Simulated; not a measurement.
With DFT-PBE with PAW potentials, BeBr2 in the orthorhombic phase (Ibam; Br on 8j, Be on 4a) relaxes to a = 6.510 Å, b = 11.893 Å, c = 5.588 Å. Br has 2 nearest neighbours from 2.20 Å (bent); Be has 4 nearest neighbours from 2.20 Å (tetrahedral). Its formation energy from the elements is -1.04 eV/atom, with no fitted shifts.

It is gapped at this level: 5.16 eV (indirect). Electrons at the band edge weigh 0.42, 0.43, 0.44 mₑ (principal values).

The bulk modulus is 0.9 GPa.

Measured, for comparison: ΔH_f (eV/atom) -1.23 [room temperature; 298 K; as given in Amanda Wang, Ryan Kingsbury, Matthew McDermott et al., Scientific Reports (2021), doi:10.1038/s41598-021-94550-5] against -1.04. The calculation is for a static lattice.

The workflow started from an entry of the Crystallography Open Database (COD). Whether it is the stable phase at ambient conditions was not checked. The cell was relaxed with PBE under the symmetry of its start; whether a distortion lowers the energy is not shown. The volume lies over 15 % above that of the usual cell of this phase: another minimum, or an error of the functional. A crystal of weakly bound chains computed without a dispersion correction: the cell and the soft elastic constants depend strongly on that. The references are the lowest solids computed at this level, not always the standard phases. Spin–orbit coupling is left out wherever it is not named.

Potentials: the later of the program's two PAW sets.
